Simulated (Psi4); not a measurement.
# C4H6 (1-butyne) at B3LYP/6-31G(d) (Cartesian functions)

What is the vertical ionisation energy of C4H6 (1-butyne) at B3LYP/6-31G* (Cartesian functions)? 

Program for the calculation: Psi4 1.11.

1 further run of the same task is left out (set aside as unsound or not needed).

**Experimental background.**

From NIST CCCBDB, for the gas: dipole moment 0.78 D.

How close the calculation comes is told below.

### 1 The molecule

The species is C4H6 (10 atoms), meant as a singlet with charge 0. As SMILES, `C#CCC`. Geometry: relaxed at PBE0-D4/def2-TZVP.

Bond lengths: C1–C2 1.201 Å, C2–C3 1.453 Å, C3–C4 1.526 Å, C1–H5 1.064 Å, C3–H6 1.095 Å, C3–H7 1.095 Å, C4–H8 1.092 Å, C4–H9 1.091 Å, C4–H10 1.091 Å. Some angles: C1–C2–C3 178.8°, C2–C3–C4 112.8°, C2–C1–H5 179.7°, C2–C3–H6 108.8°, C2–C3–H7 108.8°, C4–C3–H6 110.0°, C4–C3–H7 110.0°, C3–C4–H8 110.4°, C3–C4–H9 110.8°, C3–C4–H10 110.8°.

### 2 Energy and gradient at B3LYP/6-31G(d) (Cartesian functions)

c4h6.dat reads:

```
memory 2.2 GB

molecule mol {
  0 1
  C     -0.710750     1.680210    -1.381330
  C     -0.058400     0.889370    -0.756470
  C      0.705410    -0.079680     0.011620
  C     -0.176980    -0.989860     0.861700
  H     -1.283760     2.383410    -1.937480
  H      1.308110    -0.680710    -0.677310
  H      1.415170     0.455960     0.650710
  H      0.435830    -1.700320     1.420050
  H     -0.763300    -0.406590     1.573470
  H     -0.871330    -1.551790     0.235040
  symmetry c1
}

set {
  basis 6-31G*
  reference rks
  puream false
  e_convergence 1e-09
  d_convergence 1e-08
  scf_type pk
  dft_radial_points 99
  dft_spherical_points 590
}

e_tot, wfn = gradient("b3lyp", return_wfn=True)
oeprop(wfn, "MAYER_INDICES", "WIBERG_LOWDIN_INDICES", "DIPOLE", title="B3LYP")
```

Started as:

```bash
$ psi4 -i c4h6.dat -o c4h6.out -n 1
```

c4h6.out:

```text
[...]
  Running in c1 symmetry.
[...]
  Nuclear repulsion =  103.209979251937085
[...]
  Multiplicity = 1
[...]
  Nalpha       = 15
  Nbeta        = 15
[...]
    Number of basis functions: 72
[...]
   @RKS iter   1:  -155.66180972972327   -3.93452e-01   1.02891e-02 DIIS/ADIIS
[...]
   @RKS iter  11:  -155.96652123932378   -7.47491e-12   6.18740e-09 DIIS
[...]
    Orbital Energies [Eh]
    ---------------------
    Doubly Occupied:
       1A    -10.206837     2A    -10.182138     3A    -10.177943
       4A    -10.169299     5A     -0.798365     6A     -0.718926
       7A     -0.640003     8A     -0.522344     9A     -0.465864
      10A     -0.459346    11A     -0.399133    12A     -0.371840
      13A     -0.364021    14A     -0.259496    15A     -0.258343
[...]
  @RKS Final Energy:  -155.96652123932378
   => Energetics <=
    Nuclear Repulsion Energy =            103.2099792519370851
    One-Electron Energy =                -412.4572099164697079
    Two-Electron Energy =                 172.6143227970162002
    DFT Exchange-Correlation Energy =     -19.3336133718073953
    Empirical Dispersion Energy =           0.0000000000000000
    VV10 Nonlocal Energy =                  0.0000000000000000
    Total Energy =                       -155.9665212393237823
[...]
  -Total Gradient:
     Atom            X                  Y                   Z
    ------   -----------------  -----------------  -----------------
       1        0.007489217836    -0.009276985823     0.007338462103
       2       -0.003722216437     0.004647736871    -0.003682356767
       3       -0.004170858627    -0.000982355909     0.001188071442
       4        0.001845367231     0.002842102901    -0.002573977100
       5        0.000828881442    -0.001054863226     0.000833912105
       6       -0.001963162540     0.001910541554     0.000697870766
       7       -0.002156635487    -0.000237987881    -0.001801851614
       8       -0.001071304116     0.001740835345    -0.001411887823
       9        0.001347101381    -0.000974747673    -0.001675182064
      10        0.001573882711     0.001386383381     0.001086349949
[...]
 Multipole Moments:
 ------------------------------------------------------------------------------------
     Multipole            Electronic (a.u.)      Nuclear  (a.u.)        Total (a.u.)
 ------------------------------------------------------------------------------------
 L = 1.  Multiply by 2.5417464519 to convert [e a0] to [Debye]
 Dipole X            :         -0.3907655            0.5010480            0.1102825
 Dipole Y            :          2.9365673           -3.1222669           -0.1856997
 Dipole Z            :         -2.4819807            2.6319592            0.1499785
 Magnitude           :                                                    0.2629452
[...]
```

Wall time 23 s (1 thread of Intel Xeon Platinum 8259CL at 2.50GHz (Skylake/Cascade Lake), shared host); peak memory 1.3 GiB.

### 3 The doublet cation: a single-point energy at UB3LYP/6-31G(d) (Cartesian functions)

input.dat reads:

```
memory 2.2 GB

molecule system {
  1 2
  C     -0.710750     1.680210    -1.381330
  C     -0.058400     0.889370    -0.756470
  C      0.705410    -0.079680     0.011620
  C     -0.176980    -0.989860     0.861700
  H     -1.283760     2.383410    -1.937480
  H      1.308110    -0.680710    -0.677310
  H      1.415170     0.455960     0.650710
  H      0.435830    -1.700320     1.420050
  H     -0.763300    -0.406590     1.573470
  H     -0.871330    -1.551790     0.235040
  units angstrom
  symmetry c1
}

set {
  reference            uks
  puream               false
  e_convergence        1e-09
  d_convergence        1e-08
  scf_type             pk
  dft_radial_points    99
  dft_spherical_points 590
  maxiter              100
}

energy('b3lyp/6-31G*')
print_variables()
```

Started as:

```bash
$ psi4 -i input.dat -o output.dat -n 1
```

output.dat:

```text
[...]
  Running in c1 symmetry.
[...]
  Nuclear repulsion =  103.209979251937085
[...]
  Multiplicity = 2
[...]
  Nalpha       = 15
  Nbeta        = 14
[...]
    Number of basis functions: 72
[...]
   @UKS iter   1:  -155.42942885662032   -1.61071e-01   8.03863e-03 ADIIS/DIIS
[...]
   @UKS iter  21:  -155.60331254409078   -1.14881e-10   8.64125e-09 DIIS
[...]
   @S^2 Observed:                7.520867593E-01
[...]
    Orbital Energies [Eh]
    ---------------------
    Alpha Occupied:
       1A    -10.515622     2A    -10.509480     3A    -10.449898
       4A    -10.373408     5A     -1.090852     6A     -1.004586
       7A     -0.863115     8A     -0.804305     9A     -0.723463
      10A     -0.700864    11A     -0.628993    12A     -0.600281
      13A     -0.570068    14A     -0.557313    15A     -0.553164
    Alpha Virtual:
      16A     -0.239322    17A     -0.217178    18A     -0.104895
      19A     -0.083341    20A     -0.044374    21A     -0.029914
      22A     -0.001148    23A      0.004764    24A      0.014018
      25A      0.045647    26A      0.184182    27A      0.213060
[...]
  @UKS Final Energy:  -155.60331254409078
   => Energetics <=
    Nuclear Repulsion Energy =            103.2099792519370851
    One-Electron Energy =                -404.7240961437884721
    Two-Electron Energy =                 164.9745809954040112
    DFT Exchange-Correlation Energy =     -19.0637766476434258
    Empirical Dispersion Energy =           0.0000000000000000
    VV10 Nonlocal Energy =                  0.0000000000000000
    Total Energy =                       -155.6033125440907838
[...]
 Multipole Moments:
 ------------------------------------------------------------------------------------
     Multipole            Electronic (a.u.)      Nuclear  (a.u.)        Total (a.u.)
 ------------------------------------------------------------------------------------
 L = 1.  Multiply by 2.5417464519 to convert [e a0] to [Debye]
 Dipole X            :         -0.5629241            0.5010480           -0.0618761
 Dipole Y            :          3.8588342           -3.1222669            0.7365673
 Dipole Z            :         -3.2581900            2.6319592           -0.6262308
 Magnitude           :                                                    0.9687750
[...]
```

Run time: 49 s. Hardware: 1 thread of Intel Xeon Platinum 8259CL at 2.50GHz (Skylake/Cascade Lake), shared host; peak memory 1.3 GiB.

### 4 Outcome

Level: B3LYP/6-31G* (Cartesian functions).

```
                                          quantity          value
                        singlet C4H6: total energy  -155.96652 Eh
                       singlet C4H6: dipole moment         0.67 D
                         singlet C4H6: HOMO energy       -7.03 eV
                         singlet C4H6: LUMO energy        1.62 eV
                       singlet C4H6: HOMO–LUMO gap        8.65 eV
            singlet C4H6: largest force on an atom     0.720 eV/Å
                      doublet cation: total energy  -155.60331 Eh
doublet cation: HOMO energy (highest over α and β)      -14.82 eV
 doublet cation: LUMO energy (lowest over α and β)      -12.65 eV
                              doublet cation: ⟨S²⟩          0.752
vertical ionisation energy (to the doublet cation)       9.883 eV
```

Removing an electron at fixed nuclei costs 9.88 eV (228 kcal/mol). The largest force (singlet C4H6) is 0.72 eV/Å: the shape isn't a stationary point for this species at this level. −ε(HOMO) before ionisation, 7.03 eV, is 2.85 eV below this ionisation energy. At B3LYP/6-31G*: The measured dipole moment is 0.78 D (NIST CCCBDB); the computed value is 0.11 D (14 %) too low.
